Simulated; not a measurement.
# Computed properties of V

V:
```xyz
1
Lattice="-1.4791 1.4791 1.4791 1.4791 -1.4791 1.4791 1.4791 1.4791 -1.4791" Properties=species:S:1:pos:R:3 pbc="T T T"
V      0.0000     0.0000     0.0000
```

Space group Im-3m (No. 229), bcc (W type); conventional cell a = b = c = 2.9583 Å, α = β = γ = 90.00°.

Method: the unnamed program at the PBEsol level (PAW). Geometry: relaxed at this level of theory. Other levels are named where they apply.

### Cell and energy

```json
{
 "volume_per_atom": "12.94 Å³",
 "density": "6.53 g/cm³"
}
```

### Electronic structure

```json
{
  "electronic_character": "metallic (no gap)",
  "Density of states at the Fermi level": "1.7 states/eV per atom (mean over ±0.08 eV)"
}
```

### Mechanics

```json
{
 "Bulk modulus (Birch–Murnaghan fit)": "197 GPa",
 "Pressure derivative B′": "3.8",
 "Elastic constants (relaxed ions, GPa)": "C11 = 293, C12 = 150, C44 = 21.6",
 "mechanical_stability": "stable (all eigenvalues of C positive)",
 "hill_bulk_and_shear_moduli": "197 and 35.8 GPa",
 "Young's modulus": "101 GPa",
 "Poisson's ratio": "0.41",
 "debye_temperature_from_the_elastic_constants": "336 K"
}
```

Measured values beside these (the calculation is for a static lattice, so differences also hold thermal and zero-point effects unless the basis says static lattice):

| quantity | measured | PBEsol | basis and source |
|---|---|---|---|
| a (Å) | 3.021 | 2.958 | static lattice; 0 K; static lattice: zero-point anharmonic expansion removed; as given in Daniel Mejia-Rodriguez, S. B. Trickey, Physical review. B. (2018), arXiv:1807.09216 |
| B₀ (GPa) | 161 | 197 | static lattice; 0 K; corrected for temperature and zero-point phonon effects; as given in H. Levämäki, M. P. J. Punkkinen, K. Kokko et al., Physical Review B (2014), arXiv:1402.3671 |
| C11 (GPa) | 232 | 293 | 0 K or low temperature; 0 K; extrapolated to 0 K; zero-point effects included; as given in Rui Wang, Xiaoxiao Ma, Linfeng Zhang et al., Physical Review Materials (2022), arXiv:2209.12322 |
| C12 (GPa) | 119 | 150 | 0 K or low temperature; 0 K; extrapolated to 0 K; zero-point effects included; as given in Rui Wang, Xiaoxiao Ma, Linfeng Zhang et al., Physical Review Materials (2022), arXiv:2209.12322 |
| C44 (GPa) | 46.0 | 21.6 | 0 K or low temperature; 0 K; extrapolated to 0 K; zero-point effects included; as given in Rui Wang, Xiaoxiao Ma, Linfeng Zhang et al., Physical Review Materials (2022), arXiv:2209.12322 |

Symmetry was held in the PBEsol relaxation. The run is not spin-polarised. As this level gives no gap, shear constants depend on the k-mesh and smearing (Fermi–Dirac, 0.1 eV here). On the denser mesh and wider smearing of the elastic run this cell carries a stress of 0.4 GPa.

Potentials: the earlier of the program's two PAW sets. The files were generated under PBE; for other functionals the program regenerates the frozen cores, and for LDA and PBEsol the local potential too.
